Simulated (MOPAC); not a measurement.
Input for MOPAC: PM3 on CH5F (a complex), monomers drawn apart or pushed together.

```
PM3 1SCF PRECISE CHARGE=0 THREADS=1
CH5F

F     -0.30930747 1    -0.02402792 1    -0.31728572 1
H     -0.24903741 1    -0.01129726 1     0.60755849 1
C      0.11190141 1    -0.03725617 1     4.71908715 1
H     -0.09136968 1     0.97911705 1     4.37929425 1
H      0.18932585 1    -0.03063359 1     5.80474893 1
H     -0.70295959 1    -0.70299301 1     4.43220234 1
H      1.05480928 1    -0.39346010 1     4.30314055 1
```

Output:

```
*******************************************************************************
 **                                                                           **
 **                              MOPAC v23.2.5                                **
 **                                                                           **
 *******************************************************************************
 ** MOPAC's Digital Object Identifier: https://doi.org/10.5281/zenodo.6511958 **
 **                                                                           **
 ** Please cite the open-source release paper for use of this MOPAC version:  **
 ** J. E. Moussa and J. J. P. Stewart (2026)                                  **
 ** MOPAC: An open-source semiempirical molecular orbital program             **
 ** J. Open Source Softw., 11(119), 8025, https://doi.org/10.21105/joss.08025 **
 *******************************************************************************

                              PM3 CALCULATION RESULTS

 *******************************************************************************
 *  PM3        - The PM3 Hamiltonian to be used
 *
 *
 *
 *                 CHARGE ON SYSTEM = 0
 *
 *
 *
 *  PRECISE    - TIGHTER CRITERIA TO BE USED
 *  1SCF       - DO 1 SCF AND THEN STOP
 *  THREADS=1  - MULTI-THREADING NOT USED
 *  T=         - A TIME OF 172800.0 SECONDS REQUESTED
 *  DUMP=N     - RESTART FILE WRITTEN EVERY 7200.0 SECONDS REQUESTED
 *******************************************************************************
PM3 1SCF PRECISE CHARGE=0 THREADS=1
 CH5F

   ATOM   CHEMICAL          X               Y               Z
  NUMBER   SYMBOL      (ANGSTROMS)     (ANGSTROMS)     (ANGSTROMS)

     1       F         -0.30930747  *  -0.02402792  *  -0.31728572  *
     2       H         -0.24903741  *  -0.01129726  *   0.60755849  *
     3       C          0.11190141  *  -0.03725617  *   4.71908715  *
     4       H         -0.09136968  *   0.97911705  *   4.37929425  *
     5       H          0.18932585  *  -0.03063359  *   5.80474893  *
     6       H         -0.70295959  *  -0.70299301  *   4.43220234  *
     7       H          1.05480928  *  -0.39346010  *   4.30314055  *



          CARTESIAN COORDINATES

    NO.       ATOM           X           Y           Z

     1         F         -0.3093     -0.0240     -0.3173
     2         H         -0.2490     -0.0113      0.6076
     3         C          0.1119     -0.0373      4.7191
     4         H         -0.0914      0.9791      4.3793
     5         H          0.1893     -0.0306      5.8047
     6         H         -0.7030     -0.7030      4.4322
     7         H          1.0548     -0.3935      4.3031

  H: (PM3): J. J. P. STEWART, J. COMP. CHEM. 10, 209 (1989).
  C: (PM3): J. J. P. STEWART, J. COMP. CHEM. 10, 209 (1989).
  F: (PM3): J. J. P. STEWART, J. COMP. CHEM. 10, 209 (1989).

           Empirical Formula: C H5 F  =     7 atoms



      MOLECULAR POINT GROUP   :   C3v


      RHF CALCULATION, NO. OF DOUBLY OCCUPIED LEVELS = 8


 -------------------------------------------------------------------------------
 PM3 1SCF PRECISE CHARGE=0 THREADS=1
 CH5F



     1SCF WAS SPECIFIED, SO BFGS WAS NOT USED
     SCF FIELD WAS ACHIEVED


                              PM3 CALCULATION
                                                       MOPAC v23.2.5 Linux




          FINAL HEAT OF FORMATION =        -75.66165 KCAL/MOL =    -316.56835 KJ/MOL


          COSMO AREA              =         95.42 SQUARE ANGSTROMS
          COSMO VOLUME            =         64.91 CUBIC ANGSTROMS

          IONIZATION POTENTIAL    =         13.730667 EV
          HOMO LUMO ENERGIES (EV) =        -13.731  3.705
          NO. OF FILLED LEVELS    =          8
          MOLECULAR WEIGHT        =         36.0489         POINT GROUP:  C3v

          MOLECULAR DIMENSIONS (Angstroms)

            Atom       Atom       Distance
            H     5    F     1     6.14231
            H     4    H     6     1.79062
            H     7    H     4     1.54952


          SCF CALCULATIONS        =          1





   ATOM   CHEMICAL          X               Y               Z
  NUMBER   SYMBOL      (ANGSTROMS)     (ANGSTROMS)     (ANGSTROMS)

     1       F         -0.30930747  *  -0.02402792  *  -0.31728572  *
     2       H         -0.24903741  *  -0.01129726  *   0.60755849  *
     3       C          0.11190141  *  -0.03725617  *   4.71908715  *
     4       H         -0.09136968  *   0.97911705  *   4.37929425  *
     5       H          0.18932585  *  -0.03063359  *   5.80474893  *
     6       H         -0.70295959  *  -0.70299301  *   4.43220234  *
     7       H          1.05480928  *  -0.39346010  *   4.30314055  *

                             CARTESIAN COORDINATES

   1    F       -0.309307470    -0.024027920    -0.317285720
   2    H       -0.249037410    -0.011297260     0.607558490
   3    C        0.111901410    -0.037256170     4.719087150
   4    H       -0.091369680     0.979117050     4.379294250
   5    H        0.189325850    -0.030633590     5.804748930
   6    H       -0.702959590    -0.702993010     4.432202340
   7    H        1.054809280    -0.393460100     4.303140550


           Empirical Formula: C H5 F  =     7 atoms



      MOLECULAR POINT GROUP   :   C3v


                  EIGENVALUES
 -30.00816 -23.67211 -17.10774 -16.17148 -16.17148 -13.84780 -13.84411 -13.73067
   3.70464   4.04729   4.39214   4.41187   4.41278


              NET ATOMIC CHARGES AND DIPOLE CONTRIBUTIONS

  ATOM NO.   TYPE          CHARGE      No. of ELECS.   s-Pop       p-Pop
    1          F          -0.163609        7.1636     1.63207     5.53154
    2          H           0.163551        0.8364     0.83645
    3          C          -0.112629        4.1126     1.11251     3.00012
    4          H           0.028092        0.9719     0.97191
    5          H           0.027934        0.9721     0.97207
    6          H           0.028215        0.9718     0.97179
    7          H           0.028446        0.9716     0.97155
 DIPOLE           X         Y         Z       TOTAL
 POINT-CHG.     0.049     0.009     0.732     0.734
 HYBRID         0.044     0.010     0.677     0.679
 SUM            0.093     0.019     1.409     1.413


          ATOMIC ORBITAL ELECTRON POPULATIONS

     Atom    s        px        py        pz
    1  F   1.63207   1.99802   1.99991   1.53361
    2  H   0.83645
    3  C   1.11251   0.99745   0.99700   1.00567
    4  H   0.97191
    5  H   0.97207
    6  H   0.97179
    7  H   0.97155

 **********************
 *                    *
 * JOB ENDED NORMALLY *
 *                    *
 **********************




 == MOPAC DONE ==
```

The run finished.

Cost: around 0.03 core-seconds (rough).
